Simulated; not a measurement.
**hcp Co, magnetic moment**

Reference value: 1.57 μB (measured, temperature not stated, spin, per atom, our sources range from 1.52 to 1.58; as tabulated in Fu and Singh (2018), arXiv:1808.09261).

| level (code) | value (μB) | cell (Å³/atom) | difference (μB) |
|---|---|---|---|
| LDA | 1.51 | 10.01 | -0.06 |
| PBE | 1.62 | 10.86 | +0.05 |
| revPBE | 1.63 | 11.08 | +0.06 |
| PBE-D3(BJ) | 1.59 | 10.55 | +0.02 |
| rVV10 | 1.60 | 11.02 | +0.03 |
| r²SCAN | 1.76 | 10.64 | +0.19 |
| B3LYP (VWN-RPA form) | 1.77 | 11.05 | +0.20 |
| Hartree–Fock | 2.41 | 10.63 | +0.84 |

Once the reference is moved by up to 0.10 μB (a margin picked here for doubts on the reference and the settings, and for temperature and zero-point motion) and values within 0.02 μB count as equal, the nearest can be PBE-D3(BJ) (+0.02 μB), rVV10 (+0.03 μB), PBE (+0.05 μB), revPBE (+0.06 μB) or LDA (-0.06 μB). Farthest off among them: Hartree–Fock (+0.84 μB). Within 0.4 μB: LDA, PBE, revPBE, PBE-D3(BJ), rVV10, r²SCAN, B3LYP (VWN-RPA form).

Computed moments are spin moments: for ferromagnetic elements the cell's total per atom, else within a sphere about the site. The measured value is a spin moment too, without the orbital part. Other magnetic orders were not compared. Spin-polarised runs: LDA (parallel moments), PBE (parallel moments), revPBE (parallel moments), PBE-D3(BJ) (parallel moments), rVV10 (parallel moments), r²SCAN (parallel moments), B3LYP (VWN-RPA form) (parallel moments), Hartree–Fock (parallel moments). Hartree–Fock: exact exchange on metals is sensitive to the k mesh and can open a false gap. Hartree–Fock: the PAW data were made under another functional than the one run. Hartree–Fock: the run warned that the count of filled bands differs between k points. Values are at the level's own relaxed cell; Hartree–Fock at the r²SCAN cell. Cutoffs and k meshes differ between the levels. The program's density-functional and Hartree–Fock values are scalar-relativistic unless marked +SOC, with PAW data made under PBE.

Differences are worked out from the printed values.

The program is a quantum-chemistry and plane-wave code.
